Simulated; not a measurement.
# C₄H₈Cl₂: a ladder of functionals and wavefunction methods

Aim: compute C₄H₈Cl₂ with functionals from several rungs and with coupled cluster. The yardstick is the atomisation energy at the CCSD(T) limit.

Method: functionals in def2-TZVPP, the program's frozen cores in correlated methods; program: unnamed code, Gaussian basis.

Plan: LDA (SPW92), PBE-D4, revPBE-D4, BLYP-D4, r2SCAN-D4, B97M-V, PBE0-D4, B3LYP-D4, r2SCANh-D4, r2SCAN0-D4, HSE06-D4, BHLYP-D4, CAM-B3LYP-D4, LC-ωPBE, ωB97X-V, ωB97M-V, B2PLYP, PBE-QIDH; CCSD(T)/def2-SVP; CCSD(T)/def2-TZVPP; MP2/def2-QZVPP; extrapolation to the limit; RPA on PBE.

### 1 The geometry

All runs share one geometry, relaxed beforehand with PBE0-D4 in a triple-zeta def2 set.

SMILES `CC(Cl)CCCl`, 14 atoms, charge 0, spin multiplicity 1.

Atoms are counted from 1 here; the program's logs count them from 0.

Bond lengths: C1–C2 1.510 Å, C1–H7 1.090 Å, C1–H8 1.092 Å, C1–H9 1.094 Å, C2–Cl3 1.804 Å, C2–C4 1.516 Å, C2–H10 1.092 Å, C4–C5 1.511 Å, C4–H11 1.095 Å, C4–H12 1.093 Å, C5–Cl6 1.783 Å, C5–H13 1.088 Å, C5–H14 1.091 Å. Angles: C2–C1–H7 111.0°, C2–C1–H8 110.6°, C2–C1–H9 109.6°, H7–C1–H8 108.5°, H7–C1–H9 108.5°, H8–C1–H9 108.5°, C1–C2–Cl3 109.1°, C1–C2–C4 112.6°, C1–C2–H10 110.3°, Cl3–C2–C4 110.0°, Cl3–C2–H10 104.3°, C4–C2–H10 110.1°, C2–C4–C5 113.4°, C2–C4–H11 107.6°, C2–C4–H12 109.5°, C5–C4–H11 109.1°, C5–C4–H12 109.9°, H11–C4–H12 107.1° and more.

### 2 LDA

This LDA is Slater exchange with PW92 correlation.

The input, in.yaml:

```yaml
crystal:
  periodic: [false, false, false]
  atoms:
    - {symbol: C, position_ang: [-1.529313, -1.176822, 0.422253]}
    - {symbol: C, position_ang: [-0.137211, -0.785768, -0.013674]}
    - {symbol: Cl, position_ang: [1.067012, -1.603050, 1.051853]}
    - {symbol: C, position_ang: [0.080692, 0.714442, 0.011216]}
    - {symbol: C, position_ang: [1.434613, 1.132109, -0.512712]}
    - {symbol: Cl, position_ang: [1.584820, 2.908272, -0.536207]}
    - {symbol: H, position_ang: [-1.654871, -2.259547, 0.405814]}
    - {symbol: H, position_ang: [-1.730020, -0.820631, 1.434537]}
    - {symbol: H, position_ang: [-2.264663, -0.731301, -0.253576]}
    - {symbol: H, position_ang: [0.072190, -1.179698, -1.010776]}
    - {symbol: H, position_ang: [-0.699529, 1.173063, -0.605461]}
    - {symbol: H, position_ang: [-0.054434, 1.086452, 1.030444]}
    - {symbol: H, position_ang: [2.239963, 0.752393, 0.112639]}
    - {symbol: H, position_ang: [1.590761, 0.790076, -1.536361]}
basis:
  gaussian: {orbitals: def2-TZVPP}
hamiltonian: {xc: lda}
output: {orbitals: {seedname: orbitals}}
```

Launch:

```bash
dft run in.yaml --threads 2 --pin off --events-out ev --progress --plain --max-ram 32768MiB --backend cuda --devices 0, --max-vram 18GiB
```

The runs that follow: PBE-D4 (GGA); revPBE-D4 (GGA); BLYP-D4 (GGA); r2SCAN-D4 (meta-GGA); B97M-V (meta-GGA); B3LYP-D4 (hybrid); r2SCANh-D4 (hybrid); r2SCAN0-D4 (hybrid); HSE06-D4 (hybrid); BHLYP-D4 (hybrid); CAM-B3LYP-D4 (range-separated); LC-ωPBE (range-separated); ωB97X-V (range-separated); ωB97M-V (range-separated); B2PLYP (double hybrid); PBE-QIDH (double hybrid); CCSD(T) in def2-SVP; CCSD(T) in def2-TZVPP; MP2 in def2-QZVPP; RPA on PBE orbitals.

Before running them: what should the planned runs give, taken together? Wanted: atomisation energy, CCSD(T)/CBS; farthest beyond LDA; mean size of error, GGA; mean size of error, meta-GGA; mean size of error, hybrid; mean size of error, range-separated; mean size of error, double hybrid; gap, smallest and largest; T1 diagnostic.

**Answer**, as computed:

```
                               quantity                                                                                                  value
        atomisation energy, CCSD(T)/CBS                                                                                          5283.5 kJ/mol
 functionals within 26.4 kJ/mol (0.5 %)  revPBE-D4, r2SCAN-D4, B97M-V, B3LYP-D4, r2SCANh-D4, CAM-B3LYP-D4, LC-ωPBE, ωB97X-V, ωB97M-V, PBE-QIDH
                    farthest beyond LDA                                                                               BHLYP-D4 (-139.2 kJ/mol)
                mean size of error, GGA                                                                                            54.0 kJ/mol
           mean size of error, meta-GGA                                                                                            16.2 kJ/mol
             mean size of error, hybrid                                                                                            49.2 kJ/mol
    mean size of error, range-separated                                                                                            11.9 kJ/mol
      mean size of error, double hybrid                                                                                            36.4 kJ/mol
              gap, smallest and largest                                                              6.30 eV (LDA (SPW92)), 13.98 eV (LC-ωPBE)
                          T1 diagnostic                                                                                                 0.0089
triples share of the correlation energy                                                                                                  4.1 %
```

**Reading.** The LDA atomisation energy is off by 759.8 kJ/mol (14 %): it overbinds. PBE-D4 misses by +115.4 kJ/mol. Double hybrids carry the basis error of their MP2 part in triple zeta, and no dispersion term here, so their miss is partly the set-up's. The rungs range-separated, meta-GGA miss on average by less than the doubt on the reference (26.4 kJ/mol), so they tie. Misses under about 26.4 kJ/mol are within the doubt on the reference itself, which lacks core-valence correlation, relativity and higher excitations. Hartree-Fock recovers 75 % of the binding; the rest is correlation. CCSD(T) in def2-SVP is off by -231.6 kJ/mol, so the small basis spoils what the method gains. Orbital gaps span 6.3 to 14.0 eV; exact exchange widens them. Against the measured enthalpy of formation, CCSD(T)/CBS is off by +2.7 kJ/mol and PBE-D4 by -112.8 kJ/mol. Left out at every level are anharmonicity, which would lower the calculated values a little, and the spin-orbit lowering of the C, Cl atoms, which would raise them by several kJ/mol an atom or more for Cl, Br and I; core-valence correlation, missing in the reference, would lower it.

**Sources of the measured values.**

From CRC Handbook of Chemistry and Physics, for the gas of C4H8Cl2 at 298.15 K: enthalpy of formation -195 kJ/mol.

Cost: 23 of the runs behind this (inputs of 14 atoms) took 2.5 s to 1.8 min of wall time each (median 6.5 s), on one NVIDIA H100 GPU, with 2 threads of AMD EPYC 7R13. Among them: CCSD(T)/def2-SVP single point, 2.5 s; CAM-B3LYP-D4/def2-TZVPP single point, 3.8 s; r2SCAN0-D4/def2-TZVPP single point, 4.5 s; PBE-D4/def2-TZVPP single point, 6.5 s; r2SCANh-D4/def2-TZVPP single point, 8.5 s; PBE0-D4/def2-TZVP vibrational analysis, 1.8 min. The times give a sense of scale, and aren't a controlled comparison. The hosts and some GPUs were shared, so the times are rough. The program was a development build.
